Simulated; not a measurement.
# BH₃ (triplet): PBE, r2SCAN, PBE0, B3LYP, wB97M-V, B2PLYP over vertical spin and charge gaps, aug-cc-pVDZ, part 2 of 3

Gaussian basis; aug-cc-pVDZ, all electrons in the functionals, frozen cores in the correlation of double hybrids and RPA. The steps go on from the part before.

## Step 14: PBE0, charge 0, quintet

in.yaml

```yaml
crystal:
  periodic: [false, false, false]
  atoms:
    - {symbol: B, position_ang: [-0.114887, 0.000009, 0.089052]}
    - {symbol: H, position_ang: [0.311423, 0.539087, -0.991887]}
    - {symbol: H, position_ang: [0.609492, -0.000048, 1.028622]}
    - {symbol: H, position_ang: [0.311340, -0.539134, -0.991888]}
basis:
  gaussian: {orbitals: aug-cc-pVDZ}
magnetization: {spin_polarized: true, initial_magnetization: 4}
hamiltonian: {xc: {name: PBE0}}
output: {forces: true, orbitals: {seedname: orbitals}}
```

Command:

```console
$ dft run in.yaml --threads 1 --pin off --events-out ev --progress --plain --max-ram 3328MiB --backend cpu
```

Standard output (excerpt; [...] marks lines left out):

```text
Functional definition: PBE0
  name "PBE0"
  cite "Adamo & Barone, J. Chem. Phys. 110, 6158 (1999) doi:10.1063/1.478522"
  cite "Perdew, Burke & Ernzerhof, Phys. Rev. Lett. 77, 3865 (1996) doi:10.1103/PhysRevLett.77.3865"
  parent pbe
[...]
399 factors; their error is unknown
[...]
mean field -709.55676473 eV, -26.0757301490 hartree, gradient 2.2e-5 eV, S^2 6.000894; 5 other end points of the search recorded, 0 dependent functions left out
[...]
Total energy: -709.55679137 eV, -26.0757311281 hartree
Atom 0 at    -0.114887     0.000009     0.089052 Å, force    -5.652735     0.000439    -3.128218 eV/Å
Atom 1 at     0.311423     0.539087    -0.991887 Å, force     0.658214     0.933980    -0.646677 eV/Å
Atom 2 at     0.609492    -0.000048     1.028622 Å, force     4.336452    -0.000338     4.421574 eV/Å
Atom 3 at     0.311340    -0.539134    -0.991888 Å, force     0.658070    -0.934081    -0.646679 eV/Å
Dipole moment:    -0.112693     0.000009     0.212522 e Å
```

Run time: 0.94 s. Hardware: 1 thread of AMD EPYC 7R13, shared host; peak memory 0.27 GiB.

From the report: ⟨S²⟩ of the determinant 6.001 (pure quintet: 6.00).

From charge 0, triplet: +9.614 eV.

## Step 15: PBE0, charge 1, doublet

in.yaml, as its differences from that of step 14:

```diff
@@ -9,4 +9,5 @@
   gaussian: {orbitals: aug-cc-pVDZ}
-magnetization: {spin_polarized: true, initial_magnetization: 4}
+total_charge: 1
+magnetization: {spin_polarized: true, initial_magnetization: 1}
 hamiltonian: {xc: {name: PBE0}}
-output: {forces: true, orbitals: {seedname: orbitals}}
+output: {orbitals: {seedname: orbitals}}
```

The command is unchanged.

Standard output (excerpt; [...] marks lines left out):

```text
Functional definition: PBE0
  name "PBE0"
  cite "Adamo & Barone, J. Chem. Phys. 110, 6158 (1999) doi:10.1063/1.478522"
  cite "Perdew, Burke & Ernzerhof, Phys. Rev. Lett. 77, 3865 (1996) doi:10.1103/PhysRevLett.77.3865"
  parent pbe
[...]
399 factors; their error is unknown
[...]
mean field -709.68318629 eV, -26.0803760555 hartree, gradient 1.9e-5 eV, S^2 0.756351; 1 other end points of the search recorded, 0 dependent functions left out
reference -709.68321024 eV, -26.0803769358 hartree; 4, 3 occupied and 46, 47 virtual orbitals, 399 factors
Total energy: -709.68321024 eV, -26.0803769358 hartree
```

It took 0.64 s on 1 thread of AMD EPYC 7R13, shared host; peak memory 0.26 GiB.

From the report: ⟨S²⟩ of the determinant 0.756 (pure doublet: 0.75).

From charge 0, triplet: +9.488 eV.

## Step 16: PBE0, charge 1, quartet

in.yaml, as its differences from that of step 15:

```diff
@@ -10,3 +10,3 @@
 total_charge: 1
-magnetization: {spin_polarized: true, initial_magnetization: 1}
+magnetization: {spin_polarized: true, initial_magnetization: 3}
 hamiltonian: {xc: {name: PBE0}}
```

The command is unchanged.

Standard output (excerpt; [...] marks lines left out):

```text
Functional definition: PBE0
  name "PBE0"
  cite "Adamo & Barone, J. Chem. Phys. 110, 6158 (1999) doi:10.1063/1.478522"
  cite "Perdew, Burke & Ernzerhof, Phys. Rev. Lett. 77, 3865 (1996) doi:10.1103/PhysRevLett.77.3865"
  parent pbe
[...]
399 factors; their error is unknown
[...]
mean field -705.35289254 eV, -25.9212406956 hartree, gradient 3.6e-5 eV, S^2 3.751005; 0 other end points of the search recorded, 0 dependent functions left out
reference -705.35291916 eV, -25.9212416736 hartree; 5, 2 occupied and 45, 48 virtual orbitals, 399 factors
Total energy: -705.35291916 eV, -25.9212416736 hartree
```

It took 0.62 s on 1 thread of AMD EPYC 7R13, shared host; peak memory 0.26 GiB.

From the report: ⟨S²⟩ of the determinant 3.751 (pure quartet: 3.75).

From charge 0, triplet: +13.818 eV.

The fields below are evaluated on a grid from the run's orbitals.

Frontier orbitals at PBE0/aug-cc-pVDZ (alpha spin), with the share of their density that lies nearest to each atom:

```csv
orbital,energy (eV),lies on
HOMO-1,-16.38,"B1 43 %; H2, H4 about 25 % each; H3 7 %"
HOMO,-15.17,B1 77 %; H3 11 %
LUMO,-5.95,"H2, H3, H4 about 27 % each; B1 19 %"
```

ELF in a plane through or near 3 of the atoms.

Values, 10 rows by 14 columns:
```
0.00 0.00 0.00 0.00 0.00 0.00 0.00 0.00 0.00 0.00 0.00 0.00 0.00 0.00
0.00 0.00 0.00 0.00 0.00 0.00 0.01 0.01 0.00 0.00 0.00 0.00 0.00 0.00
0.00 0.00 0.00 0.00 0.08 0.32 0.34 0.27 0.12 0.02 0.00 0.00 0.00 0.00
0.00 0.00 0.00 0.02 0.71 0.95 0.92 0.69 0.29 0.12 0.03 0.00 0.00 0.00
0.00 0.00 0.00 0.04 0.74 0.99 0.97 0.63 0.59 0.92 0.85 0.10 0.00 0.00
0.00 0.00 0.00 0.02 0.60 0.92 0.91 0.38 0.59 0.99 0.94 0.21 0.00 0.00
0.00 0.00 0.00 0.06 0.84 0.99 0.97 0.77 0.39 0.45 0.27 0.01 0.00 0.00
0.00 0.00 0.00 0.01 0.36 0.78 0.72 0.50 0.21 0.04 0.01 0.00 0.00 0.00
0.00 0.00 0.00 0.00 0.01 0.06 0.10 0.09 0.04 0.00 0.00 0.00 0.00 0.00
0.00 0.00 0.00 0.00 0.00 0.00 0.00 0.00 0.00 0.00 0.00 0.00 0.00 0.00
```
The map spans 7.7 Å across and 6.3 Å up, centred on the molecule. Atoms in the plane (x, y in Å): H2 (-0.8, 0.5), H3 (1.3, 0.0), H4 (-0.8, -0.5).

On the surface of density 0.002 e/bohr³ the electrostatic potential runs from 5.68 V near B1 to 9.54 V near H3.

The spin density lies nearest to B1 48 %; H3 28 %; H2, H4 about 12 % each.

## Step 17: B3LYP, charge 0, triplet

in.yaml, as its differences from that of step 16:

```diff
@@ -9,5 +9,3 @@
   gaussian: {orbitals: aug-cc-pVDZ}
-total_charge: 1
-magnetization: {spin_polarized: true, initial_magnetization: 3}
-hamiltonian: {xc: {name: PBE0}}
-output: {orbitals: {seedname: orbitals}}
+magnetization: {spin_polarized: true, initial_magnetization: 2}
+hamiltonian: {xc: {name: B3LYP}}
```

The command is unchanged.

Standard output (excerpt; [...] marks lines left out):

```text
Functional definition: B3LYP
  name "B3LYP"
  cite "Stephens, Devlin, Chabalowski & Frisch, J. Phys. Chem. 98, 11623 (1994) doi:10.1021/j100096a001"
  cite "Becke, Phys. Rev. A 38, 3098 (1988) doi:10.1103/PhysRevA.38.3098"
  cite "Lee, Yang & Parr, Phys. Rev. B 37, 785 (1988) doi:10.1103/PhysRevB.37.785"
  cite "Vosko, Wilk & Nusair, Can. J. Phys. 58, 1200 (1980) doi:10.1139/p80-159"
[...]
399 factors; their error is unknown
[...]
mean field -720.40908886 eV, -26.4745457047 hartree, gradient 2.1e-5 eV, S^2 2.002490; 0 other end points of the search recorded, 0 dependent functions left out
reference -720.40935292 eV, -26.4745554087 hartree; 5, 3 occupied and 45, 47 virtual orbitals, 399 factors
Total energy: -720.40935292 eV, -26.4745554087 hartree
```

It took 0.6 s on 1 thread of AMD EPYC 7R13, shared host; peak memory 0.26 GiB.

From the report: ⟨S²⟩ of the determinant 2.002 (pure triplet: 2.00).

## Step 18: B3LYP, charge 0, singlet

in.yaml, as its differences from that of step 17:

```diff
@@ -9,3 +9,3 @@
   gaussian: {orbitals: aug-cc-pVDZ}
-magnetization: {spin_polarized: true, initial_magnetization: 2}
+magnetization: {spin_polarized: true, initial_magnetization: 0}
 hamiltonian: {xc: {name: B3LYP}}
```

Same command.

Standard output (excerpt; [...] marks lines left out):

```text
Functional definition: B3LYP
  name "B3LYP"
  cite "Stephens, Devlin, Chabalowski & Frisch, J. Phys. Chem. 98, 11623 (1994) doi:10.1021/j100096a001"
  cite "Becke, Phys. Rev. A 38, 3098 (1988) doi:10.1103/PhysRevA.38.3098"
  cite "Lee, Yang & Parr, Phys. Rev. B 37, 785 (1988) doi:10.1103/PhysRevB.37.785"
  cite "Vosko, Wilk & Nusair, Can. J. Phys. 58, 1200 (1980) doi:10.1139/p80-159"
[...]
399 factors; their error is unknown
[...]
mean field -720.31770484 eV, -26.4711874039 hartree, gradient 1.7e-5 eV, S^2 0.695175; 4 other end points of the search recorded, 0 dependent functions left out
reference -720.31796837 eV, -26.4711970885 hartree; 4, 4 occupied and 46, 46 virtual orbitals, 399 factors
Total energy: -720.31796837 eV, -26.4711970885 hartree
```

It took 1.7 s on 1 thread of AMD EPYC 7R13, shared host.

From the report: ⟨S²⟩ of the determinant 0.695 (pure singlet: 0.00). The determinant is far from a pure spin state, so its energy mixes those of several spin states (harmless only where they are near-degenerate, as at dissociation).

From charge 0, triplet: +0.091 eV.

## Step 19: B3LYP, charge 0, quintet

in.yaml, as its differences from that of step 18:

```diff
@@ -9,3 +9,3 @@
   gaussian: {orbitals: aug-cc-pVDZ}
-magnetization: {spin_polarized: true, initial_magnetization: 0}
+magnetization: {spin_polarized: true, initial_magnetization: 4}
 hamiltonian: {xc: {name: B3LYP}}
```

The command is unchanged.

Standard output (excerpt; [...] marks lines left out):

```text
Functional definition: B3LYP
  name "B3LYP"
  cite "Stephens, Devlin, Chabalowski & Frisch, J. Phys. Chem. 98, 11623 (1994) doi:10.1021/j100096a001"
  cite "Becke, Phys. Rev. A 38, 3098 (1988) doi:10.1103/PhysRevA.38.3098"
  cite "Lee, Yang & Parr, Phys. Rev. B 37, 785 (1988) doi:10.1103/PhysRevB.37.785"
  cite "Vosko, Wilk & Nusair, Can. J. Phys. 58, 1200 (1980) doi:10.1139/p80-159"
[...]
399 factors; their error is unknown
[...]
mean field -710.59519611 eV, -26.1138917982 hartree, gradient 1.5e-5 eV, S^2 6.000931; 9 other end points of the search recorded, 0 dependent functions left out
reference -710.59537114 eV, -26.1138982304 hartree; 6, 2 occupied and 44, 48 virtual orbitals, 399 factors
Total energy: -710.59537114 eV, -26.1138982304 hartree
```

Wall time 1.7 s (1 thread of AMD EPYC 7R13, shared host); peak memory 0.27 GiB.

From the report: ⟨S²⟩ of the determinant 6.001 (pure quintet: 6.00).

From charge 0, triplet: +9.814 eV.

## Step 20: B3LYP, charge 1, doublet

in.yaml, as its differences from that of step 19:

```diff
@@ -9,3 +9,4 @@
   gaussian: {orbitals: aug-cc-pVDZ}
-magnetization: {spin_polarized: true, initial_magnetization: 4}
+total_charge: 1
+magnetization: {spin_polarized: true, initial_magnetization: 1}
 hamiltonian: {xc: {name: B3LYP}}
```

The command is unchanged.

Standard output (excerpt; [...] marks lines left out):

```text
Functional definition: B3LYP
  name "B3LYP"
  cite "Stephens, Devlin, Chabalowski & Frisch, J. Phys. Chem. 98, 11623 (1994) doi:10.1021/j100096a001"
  cite "Becke, Phys. Rev. A 38, 3098 (1988) doi:10.1103/PhysRevA.38.3098"
  cite "Lee, Yang & Parr, Phys. Rev. B 37, 785 (1988) doi:10.1103/PhysRevB.37.785"
  cite "Vosko, Wilk & Nusair, Can. J. Phys. 58, 1200 (1980) doi:10.1139/p80-159"
[...]
399 factors; their error is unknown
[...]
mean field -710.98291961 eV, -26.1281403741 hartree, gradient 9.8e-6 eV, S^2 0.754570; 1 other end points of the search recorded, 0 dependent functions left out
reference -710.98312499 eV, -26.1281479216 hartree; 4, 3 occupied and 46, 47 virtual orbitals, 399 factors
Total energy: -710.98312499 eV, -26.1281479216 hartree
```

Wall time 0.79 s (1 thread of AMD EPYC 7R13, shared host); peak memory 0.26 GiB.

From the report: ⟨S²⟩ of the determinant 0.755 (pure doublet: 0.75).

From charge 0, triplet: +9.426 eV.

## Step 21: B3LYP, charge 1, quartet

in.yaml, as its differences from that of step 20:

```diff
@@ -10,3 +10,3 @@
 total_charge: 1
-magnetization: {spin_polarized: true, initial_magnetization: 1}
+magnetization: {spin_polarized: true, initial_magnetization: 3}
 hamiltonian: {xc: {name: B3LYP}}
```

The command is unchanged.

Standard output (excerpt; [...] marks lines left out):

```text
Functional definition: B3LYP
  name "B3LYP"
  cite "Stephens, Devlin, Chabalowski & Frisch, J. Phys. Chem. 98, 11623 (1994) doi:10.1021/j100096a001"
  cite "Becke, Phys. Rev. A 38, 3098 (1988) doi:10.1103/PhysRevA.38.3098"
  cite "Lee, Yang & Parr, Phys. Rev. B 37, 785 (1988) doi:10.1103/PhysRevB.37.785"
  cite "Vosko, Wilk & Nusair, Can. J. Phys. 58, 1200 (1980) doi:10.1139/p80-159"
[...]
399 factors; their error is unknown
[...]
mean field -706.38355239 eV, -25.9591167462 hartree, gradient 2.4e-5 eV, S^2 3.751121; 0 other end points of the search recorded, 0 dependent functions left out
reference -706.38375192 eV, -25.9591240790 hartree; 5, 2 occupied and 45, 48 virtual orbitals, 399 factors
Total energy: -706.38375192 eV, -25.9591240790 hartree
```

It took 0.76 s on 1 thread of AMD EPYC 7R13, shared host; peak memory 0.26 GiB.

From the report: ⟨S²⟩ of the determinant 3.751 (pure quartet: 3.75).

From charge 0, triplet: +14.026 eV.

## Step 22: wB97M-V, charge 0, triplet

in.yaml, as its differences from that of step 21:

```diff
@@ -9,4 +9,4 @@
   gaussian: {orbitals: aug-cc-pVDZ}
-total_charge: 1
-magnetization: {spin_polarized: true, initial_magnetization: 3}
-hamiltonian: {xc: {name: B3LYP}}
+magnetization: {spin_polarized: true, initial_magnetization: 2}
+hamiltonian: {xc: {name: wB97M-V}}
+output: {forces: true, orbitals: {seedname: orbitals}}
```

The command is unchanged.

Standard output:

```text
Functional definition: wB97M-V
  name "wB97M-V"
  cite "Mardirossian & Head-Gordon, J. Chem. Phys. 144, 214110 (2016) doi:10.1063/1.4952647"
  cite "Becke, J. Chem. Phys. 107, 8554 (1997) doi:10.1063/1.475007"
  cite "Vydrov & Van Voorhis, J. Chem. Phys. 133, 244103 (2010) doi:10.1063/1.3521275"
  # Of w^i u^j: cxij and so on, Table III.
  parameter omega = 0.3/bohr
  parameter cx = 0.15
  parameter cx01 = 1.007
  parameter cx10 = 0.259
  parameter css00 = 0.443
  parameter css04 = -1.437
  parameter css10 = -4.535
  parameter css20 = -3.390
  parameter css43 = 4.278
  parameter cos00 = 1.000
  parameter cos10 = 1.358
  parameter cos20 = 2.924
  parameter cos21 = -8.812
  parameter cos60 = -1.390
  parameter cos61 = 9.142
  parameter b = 6.0
  parameter c = 0.01
  gx(w, u) = 1 - cx + cx01*u + cx10*w
  gss(w, u) = css00 + css04*u^4 + css10*w + css20*w^2 + css43*w^4*u^3
  gos(w, u) = cos00 + cos10*w + (cos20 + cos21*u)*w^2 + (cos60 + cos61*u)*w^6
  exchange = spin_sum(e_x_unif_sr(omega)*gx(b97_w, b97_u_x)) + cx*exact_x_sr(omega) + exact_x_lr(omega)
  correlation = spin_sum(e_c_pw_mod_same_spin*gss(b97_w, b97_u_same))
      + integral(e_c_pw_mod_opposite_spin*gos(b97_w_opposite, b97_u_opposite)) + vv10(b, c)
399 factors; their error is unknown
238 factors; integrals over basis functions are off by at most 1.9e-6 eV
mean field evaluation 1: about -718.6663 eV, gradient 8.1e0 eV
mean field evaluation 2: about -719.1792 eV, gradient 2.5e0 eV
mean field evaluation 4: about -719.2508 eV, gradient 2.1e-1 eV
mean field evaluation 8: about -719.2491 eV, gradient 1.8e-2 eV
mean field evaluation 16: about -719.2491 eV, gradient 3.2e-5 eV
mean field -719.24908357 eV, -26.4319162967 hartree, gradient 3.2e-5 eV, S^2 2.001817; 0 other end points of the search recorded, 0 dependent functions left out
the calculation of the forces begins
reference -719.24916399 eV, -26.4319192520 hartree; 5, 3 occupied and 45, 47 virtual orbitals, 399 factors
Total energy: -719.24916399 eV, -26.4319192520 hartree
Atom 0 at    -0.114887     0.000009     0.089052 Å, force    -0.048197     0.000004     0.106223 eV/Å
Atom 1 at     0.311423     0.539087    -0.991887 Å, force     0.013801     0.158708    -0.111571 eV/Å
Atom 2 at     0.609492    -0.000048     1.028622 Å, force     0.020619    -0.000002     0.116918 eV/Å
Atom 3 at     0.311340    -0.539134    -0.991888 Å, force     0.013777    -0.158710    -0.111571 eV/Å
Dipole moment:     0.169038    -0.000013    -0.263493 e Å
```

Run time: 2.1 s. Hardware: 1 thread of AMD EPYC 7R13, shared host; peak memory 0.26 GiB.

From the report: ⟨S²⟩ of the determinant 2.002 (pure triplet: 2.00).

## Step 23: wB97M-V, charge 0, singlet

in.yaml, as its differences from that of step 22:

```diff
@@ -9,4 +9,4 @@
   gaussian: {orbitals: aug-cc-pVDZ}
-magnetization: {spin_polarized: true, initial_magnetization: 2}
+magnetization: {spin_polarized: true, initial_magnetization: 0}
 hamiltonian: {xc: {name: wB97M-V}}
-output: {forces: true, orbitals: {seedname: orbitals}}
+output: {orbitals: {seedname: orbitals}}
```

Same command.

Standard output (excerpt; [...] marks lines left out):

```text
Functional definition: wB97M-V
  name "wB97M-V"
  cite "Mardirossian & Head-Gordon, J. Chem. Phys. 144, 214110 (2016) doi:10.1063/1.4952647"
  cite "Becke, J. Chem. Phys. 107, 8554 (1997) doi:10.1063/1.475007"
  cite "Vydrov & Van Voorhis, J. Chem. Phys. 133, 244103 (2010) doi:10.1063/1.3521275"
  # Of w^i u^j: cxij and so on, Table III.
[...]
  gx(w, u) = 1 - cx + cx01*u + cx10*w
[...]
      + integral(e_c_pw_mod_opposite_spin*gos(b97_w_opposite, b97_u_opposite)) + vv10(b, c)
399 factors; their error is unknown
238 factors; integrals over basis functions are off by at most 1.9e-6 eV
[...]
mean field -719.05164975 eV, -26.4246607377 hartree, gradient 7.8e-6 eV, S^2 0.516050; 6 other end points of the search recorded, 0 dependent functions left out
reference -719.05173212 eV, -26.4246637646 hartree; 4, 4 occupied and 46, 46 virtual orbitals, 399 factors
Total energy: -719.05173212 eV, -26.4246637646 hartree
```

Wall time 6.5 s (1 thread of AMD EPYC 7R13, shared host).

From the report: ⟨S²⟩ of the determinant 0.516 (pure singlet: 0.00). The determinant is far from a pure spin state, so its energy mixes those of several spin states (harmless only where they are near-degenerate, as at dissociation).

From charge 0, triplet: +0.197 eV.

## Step 24: wB97M-V, charge 0, quintet

in.yaml, as its differences from that of step 23:

```diff
@@ -9,4 +9,4 @@
   gaussian: {orbitals: aug-cc-pVDZ}
-magnetization: {spin_polarized: true, initial_magnetization: 0}
+magnetization: {spin_polarized: true, initial_magnetization: 4}
 hamiltonian: {xc: {name: wB97M-V}}
-output: {orbitals: {seedname: orbitals}}
+output: {forces: true, orbitals: {seedname: orbitals}}
```

Same command.

Standard output:

```text
Functional definition: wB97M-V
  name "wB97M-V"
  cite "Mardirossian & Head-Gordon, J. Chem. Phys. 144, 214110 (2016) doi:10.1063/1.4952647"
  cite "Becke, J. Chem. Phys. 107, 8554 (1997) doi:10.1063/1.475007"
  cite "Vydrov & Van Voorhis, J. Chem. Phys. 133, 244103 (2010) doi:10.1063/1.3521275"
  # Of w^i u^j: cxij and so on, Table III.
  parameter omega = 0.3/bohr
  parameter cx = 0.15
  parameter cx01 = 1.007
  parameter cx10 = 0.259
  parameter css00 = 0.443
  parameter css04 = -1.437
  parameter css10 = -4.535
  parameter css20 = -3.390
  parameter css43 = 4.278
  parameter cos00 = 1.000
  parameter cos10 = 1.358
  parameter cos20 = 2.924
  parameter cos21 = -8.812
  parameter cos60 = -1.390
  parameter cos61 = 9.142
  parameter b = 6.0
  parameter c = 0.01
  gx(w, u) = 1 - cx + cx01*u + cx10*w
  gss(w, u) = css00 + css04*u^4 + css10*w + css20*w^2 + css43*w^4*u^3
  gos(w, u) = cos00 + cos10*w + (cos20 + cos21*u)*w^2 + (cos60 + cos61*u)*w^6
  exchange = spin_sum(e_x_unif_sr(omega)*gx(b97_w, b97_u_x)) + cx*exact_x_sr(omega) + exact_x_lr(omega)
  correlation = spin_sum(e_c_pw_mod_same_spin*gss(b97_w, b97_u_same))
      + integral(e_c_pw_mod_opposite_spin*gos(b97_w_opposite, b97_u_opposite)) + vv10(b, c)
399 factors; their error is unknown
238 factors; integrals over basis functions are off by at most 1.9e-6 eV
mean field evaluation 1: about -708.4633 eV, gradient 8.9e0 eV
mean field evaluation 2: about -709.1756 eV, gradient 3.1e0 eV
mean field evaluation 4: about -709.3187 eV, gradient 5.3e-1 eV
mean field evaluation 8: about -709.3473 eV, gradient 7.6e-2 eV
mean field evaluation 16: about -709.3438 eV, gradient 3.8e-3 eV
mean field evaluation 32: about -708.9541 eV, gradient 2.2e0 eV
mean field -709.34381384 eV, -26.0679043480 hartree, gradient 3.2e-5 eV, S^2 6.000567; 5 other end points of the search recorded, 0 dependent functions left out
the calculation of the forces begins
reference -709.34384518 eV, -26.0679054997 hartree; 6, 2 occupied and 44, 48 virtual orbitals, 399 factors
Total energy: -709.34384518 eV, -26.0679054997 hartree
Atom 0 at    -0.114887     0.000009     0.089052 Å, force    -5.883221     0.000456    -2.387046 eV/Å
Atom 1 at     0.311423     0.539087    -0.991887 Å, force     0.822489     1.308537    -0.797164 eV/Å
Atom 2 at     0.609492    -0.000048     1.028622 Å, force     4.238446    -0.000330     3.981377 eV/Å
Atom 3 at     0.311340    -0.539134    -0.991888 Å, force     0.822287    -1.308663    -0.797166 eV/Å
Dipole moment:    -0.105217     0.000008     0.405921 e Å
```

Wall time 5.5 s (1 thread of AMD EPYC 7R13, shared host); peak memory 0.27 GiB.

From the report: ⟨S²⟩ of the determinant 6.001 (pure quintet: 6.00).

From charge 0, triplet: +9.905 eV.

## Step 25: wB97M-V, charge 1, doublet

in.yaml, as its differences from that of step 24:

```diff
@@ -9,4 +9,5 @@
   gaussian: {orbitals: aug-cc-pVDZ}
-magnetization: {spin_polarized: true, initial_magnetization: 4}
+total_charge: 1
+magnetization: {spin_polarized: true, initial_magnetization: 1}
 hamiltonian: {xc: {name: wB97M-V}}
-output: {forces: true, orbitals: {seedname: orbitals}}
+output: {orbitals: {seedname: orbitals}}
```

Launched as before.

Standard output (excerpt; [...] marks lines left out):

```text
Functional definition: wB97M-V
  name "wB97M-V"
  cite "Mardirossian & Head-Gordon, J. Chem. Phys. 144, 214110 (2016) doi:10.1063/1.4952647"
  cite "Becke, J. Chem. Phys. 107, 8554 (1997) doi:10.1063/1.475007"
  cite "Vydrov & Van Voorhis, J. Chem. Phys. 133, 244103 (2010) doi:10.1063/1.3521275"
  # Of w^i u^j: cxij and so on, Table III.
[...]
  gx(w, u) = 1 - cx + cx01*u + cx10*w
[...]
      + integral(e_c_pw_mod_opposite_spin*gos(b97_w_opposite, b97_u_opposite)) + vv10(b, c)
399 factors; their error is unknown
238 factors; integrals over basis functions are off by at most 1.9e-6 eV
[...]
mean field -709.98072376 eV, -26.0913103559 hartree, gradient 6.2e-5 eV, S^2 0.751782; 1 other end points of the search recorded, 0 dependent functions left out
reference -709.98076399 eV, -26.0913118344 hartree; 4, 3 occupied and 46, 47 virtual orbitals, 399 factors
Total energy: -709.98076399 eV, -26.0913118344 hartree
```

It took 2.2 s on 1 thread of AMD EPYC 7R13, shared host; peak memory 0.26 GiB.

From the report: ⟨S²⟩ of the determinant 0.752 (pure doublet: 0.75).

From charge 0, triplet: +9.268 eV.

[end of part 2 of 3]
